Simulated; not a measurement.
# CH₃+ (singlet): inputs that go wrong at distance C1–H4 = 1.227 Å

2 inputs are run for CH₃+ (singlet) as typed; the log has to tell whether the result can be used and what must change.

Method: the settings change from run to run; program: unnamed code, Gaussian basis.

13 further runs of the same task are left out: 6 that didn't finish, 7 set aside as unsound or not needed.

## (1) What is computed

The geometry derives from a PBE0/def2-TZVP stationary point (not a proven minimum). One bond is set to the value named and the two fragments are kept rigid.

4 atoms, charge 1, spin multiplicity 1.

Atoms are counted from 1 here; the program's logs count them from 0.

Bond lengths: C1–H2 1.093 Å, C1–H3 1.093 Å, C1–H4 1.227 Å. Angles: H2–C1–H3 120.0°, H2–C1–H4 120.0°, H3–C1–H4 120.0°.

## (2) Try 1

Input file in.yaml:

```yaml
crystal:
  periodic: [false, false, false]
  atoms:
    - {symbol: C, position_ang: [0.004385, 0.007822, -0.000025]}
    - {symbol: H, position_ang: [1.097537, 0.021720, -0.000258]}
    - {symbol: H, position_ang: [-0.554228, 0.947566, -0.002827]}
    - {symbol: H, position_ang: [-0.595557, -1.062499, 0.003382]}
basis:
  gaussian: {orbitals: cc-pVDZ}
total_charge: 1
magnetization: {spin_polarized: false}
correlation: {method: mp2, frozen_orbitals: {C: 20}}
```

The run is started by

```
$ dft run in.yaml --threads 1 --pin off --events-out ev --progress --plain --max-ram 2393MiB
```

The program printed:

```text
Functional definition: HF
  name "HF"
  cite "Fock, Z. Phys. 61, 126 (1930) doi:10.1007/BF01340294"
  parent pbe
  exchange = exact_x
  correlation = 0
Error: "frozen_orbitals" has no count for H
```

Wall time 0.03 s (1 thread of Intel Xeon Platinum 8488C, shared host).

What is wrong: The run was refused. The frozen-orbital counts are incomplete or too large. Cure: leave frozen_orbitals out, or give each element a count that its core has.

## (3) Try 2

Input file in.yaml:

```yaml
crystal:
  periodic: [false, false, false]
  atoms:
    - {symbol: C, position_ang: [1.397537, 0.071720, -0.000258]}
    - {symbol: H, position_ang: [1.097537, 0.021720, -0.000258]}
    - {symbol: H, position_ang: [-0.554228, 0.947566, -0.002827]}
    - {symbol: H, position_ang: [-0.595557, -1.062499, 0.003382]}
basis:
  gaussian: {orbitals: cc-pVDZ}
total_charge: 1
magnetization: {spin_polarized: false}
hamiltonian: {xc: hf}
accuracy: high
output: {orbitals: {seedname: orbitals}}
```

The command is unchanged.

The program printed:

```text
Functional definition: HF
  name "HF"
  cite "Fock, Z. Phys. 61, 126 (1930) doi:10.1007/BF01340294"
  parent pbe
  exchange = exact_x
  correlation = 0
550 factors; integrals over basis functions are off by at most 3.1e-9 eV
mean field evaluation 1: about -944.8126 eV, gradient 4.9e1 eV
mean field evaluation 2: about -944.8150 eV, gradient 4.9e1 eV
mean field evaluation 4: about -953.4203 eV, gradient 2.3e1 eV
mean field evaluation 8: about -956.2388 eV, gradient 5.7e0 eV
mean field evaluation 16: about -959.4035 eV, gradient 1.2e-2 eV
mean field evaluation 32: about -958.0887 eV, gradient 9.9e0 eV
mean field evaluation 64: about -908.6299 eV, gradient 8.1e1 eV
mean field evaluation 96: about -956.4662 eV, gradient 6.8e-8 eV
mean field -959.40346641 eV, -35.2574270837 hartree, gradient 2.3e-8 eV, S^2 0.000000; 2 other end points of the search recorded, 0 dependent functions left out
reference -959.40346641 eV, -35.2574270837 hartree; 4, 4 occupied and 25, 25 virtual orbitals, 550 factors
Total energy: -959.40346641 eV, -35.2574270837 hartree
```

It took 0.15 s on 1 thread of Intel Xeon Platinum 8488C, shared host.

What is wrong: The run converged, which proves nothing about the input. One atom lies on top of another. The shortest distance is 0.30 Å, against 1.09 Å in the geometry of step 1. Its energy belongs to another geometry. Fix: restore its position.

## (4) Summary

| try | level | ended | cause | time |
| --- | --- | --- | --- | --- |
| 1 | MP2 on RHF/cc-pVDZ | refused | the frozen-orbital counts are incomplete or too large | 0.03 s |
| 2 | HF/cc-pVDZ | converged | one atom lies on top of another | 0.15 s |

1 refused, 1 converged. The input that converges on a wrong geometry or spin is the dangerous one: no error points at it, so geometry and ⟨S²⟩ have to be checked.
